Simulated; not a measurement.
Data sheet: CuCl (DFT)

CuCl:
```yaml
crystal:
  lattice:
    - [0.00000, 2.67871, 2.67871]
    - [2.67871, 0.00000, 2.67871]
    - [2.67871, 2.67871, 0.00000]
  atoms:
    - { symbol: Cu, position: [0.00000, 0.00000, 0.00000] }
    - { symbol: Cl, position: [0.75000, 0.75000, 0.75000] }
```

Space group F-43m (No. 216), zinc blende; conventional cell a = 5.357 Å, b = 5.357 Å, c = 5.357 Å, α = 90.00°, β = 90.00°, γ = 90.00°.

Method: the unnamed program at the r²SCAN level (PAW). Structure relaxed to zero pressure with the same functional. Other levels are named where they apply.

**Cell and energy**

```
Quantity                                                            Result
-----------------------------------------------------  -------------------
Volume per atom                                                   19.22 Å³
Density                                                         4.28 g/cm³
Formation energy from the elements (no fitted shifts)  -48 kJ/mol of atoms
```

**Electronic structure**

```
Property                                                                                          Value
--------------------------------------------  ---------------------------------------------------------
Band gap                                                                               0.96 eV (direct)
Valence-band maximum                                                                               at Γ
Conduction-band minimum                                                                            at Γ
Electron effective mass                                                             0.27 mₑ (isotropic)
Hole effective mass, band 1 of 3 at the edge     1.5 along [100], 6.2 along [110], 3.0 along [111] (mₑ)
Hole effective mass, band 2 of 3 at the edge     1.5 along [100], 1.5 along [110], 3.0 along [111] (mₑ)
Hole effective mass, band 3 of 3 at the edge  0.61 along [100], 0.46 along [110], 0.43 along [111] (mₑ)
HSE06 gap on the r²SCAN cell                                                                    2.40 eV
```

**Mechanics**

```
Quantity                                                                                     Result
-----------------------------------------------------------  --------------------------------------
Bulk modulus (Birch–Murnaghan fit)                                                         56.9 GPa
Pressure derivative B′                                                                          5.1
Elastic constants (relaxed ions, GPa)                            C11 = 64.0, C12 = 53.3, C44 = 13.3
Mechanical stability                                         stable (all eigenvalues of C positive)
Hill bulk and shear moduli                                                         56.8 and 9.2 GPa
Young's modulus                                                                            26.2 GPa
Poisson's ratio                                                                                0.42
Debye temperature from the elastic constants                                                  185 K
Piezoelectric stress constants (proper, relaxed ions, C/m²)                 e14 = e25 = e36 = -0.45
```

**Dielectric response**

```
Property                                                                 Value
--------------------------------------------------------  --------------------
Electronic dielectric constant ε∞ (DFPT)                                  4.50
Static dielectric constant ε0 (ions relaxed, cell fixed)                  6.99
Born charges (a third of the trace)                       Cu +1.03, Cl -1.03 e
Largest static χ(2) component                                          81 pm/V
```

**Phonons**

```
Quantity                                                                  Result
--------------------------------------------------  ----------------------------
Highest zone-centre frequency (without LO–TO term)                      19.2 meV
Zone-centre stability                                     no imaginary mode at Γ
Dynamical stability on the path                     stable (no imaginary branch)
Zero-point energy                                                  25.7 meV/atom
Vibrational entropy at 300 K                             42.8 J/(K·mol of atoms)
```

**Charges**

```
Item                         Result
-------------  --------------------
Bader charges  Cu +0.64, Cl -0.64 e
```

Measured values beside these (the calculation is for a static lattice, so differences also hold thermal and zero-point effects unless the basis says static lattice):

```tsv
quantity	measured	r²SCAN	basis and source
gap (eV)	3.39	0.96; HSE06 2.40	0 K or low temperature; 2 K; as given in arXiv:1206.3780
a (Å)	5.409	5.357	0 K or low temperature; extrapolated to low temperature; as given in arXiv:1206.3780
B₀ (GPa)	38.1	56.9	temperature not stated; as given in Abhijith M. Gopakumar, M. K. Gupta, R. Mittal et al., Physical Chemistry Chemical Physics (2017), arXiv:1612.07068
ε∞	3.61	4.50	room temperature; as given in Albert Feldman, Deane Horowitz, Journal of the Optical Society of America (1969), doi:10.1364/josa.59.001406
ΔH_f (eV/atom)	-0.71	-0.50	room temperature; 298 K; as given in CRC Handbook of Chemistry and Physics, Standard Thermodynamic Properties of Chemical Substances
```

The cell was relaxed with r²SCAN under the symmetry of its start. No spin polarisation was allowed. Signs of piezoelectric constants follow the polarity of the cell as given. The references are the lowest solids computed at this level, not always the standard phases (solids in place of the gases).

Potentials: the earlier of the program's two PAW sets. The files were generated under PBE; for other functionals the program regenerates the frozen cores, and for LDA and PBEsol the local potential too.
